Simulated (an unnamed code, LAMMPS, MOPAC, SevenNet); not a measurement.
Ladder of methods for the elastic constant C11 of rutile SnO₂

Reference value: 262 GPa (measured, temperature not stated, not corrected to a static lattice; as tabulated in Oses et al. (2018), arXiv:1811.08464).

```csv
level (code),value (GPa),cell (Å³/atom),difference (%)
"ionic model lewis1985b (shell model, LAMMPS)",237,12.30,-9.5
PM6 semi-empirical Hartree-Fock (MOPAC),303,14.14,+15.6
SevenNet-0,206,12.60,-21
LDA (unnamed code),248,11.86,-5.3
PBE (unnamed code),209,12.58,-20
PBEsol (unnamed code),230,12.18,-12.2
r²SCAN (unnamed code),254,12.09,-3.1
r²SCAN+SOC (unnamed code),254,12.08,-3.1
PBE0 (unnamed code),261,12.01,-0.4
```

The reference's temperature isn't stated, so close values are not ranked against it.

The reference isn't brought to a static lattice, while the calculations are for one, so the differences are not the levels' errors alone. A static lattice is as a rule stiffer than a warm one, by over a tenth in soft solids.  PM6 semi-empirical Hartree-Fock (MOPAC): the method was fitted mainly to molecules. PM6 semi-empirical Hartree-Fock (MOPAC): the run uses a supercell at the zone centre in place of a k mesh. Each level is taken at its own relaxed cell. Cutoffs differ between the levels. The unnamed code's density-functional and Hartree–Fock values are scalar-relativistic unless marked +SOC, with PAW data made under PBE.

Empirical potentials (ionic model lewis1985b) are fitted to chosen data: where that held the value shown, agreement is built in, and what lay outside the fit can be far off. Machine-learned potentials (SevenNet-0) are trained on DFT data: a solid inside that data is no test of them.

Differences are worked out from the printed values.

The unnamed code is a program for electronic structure.
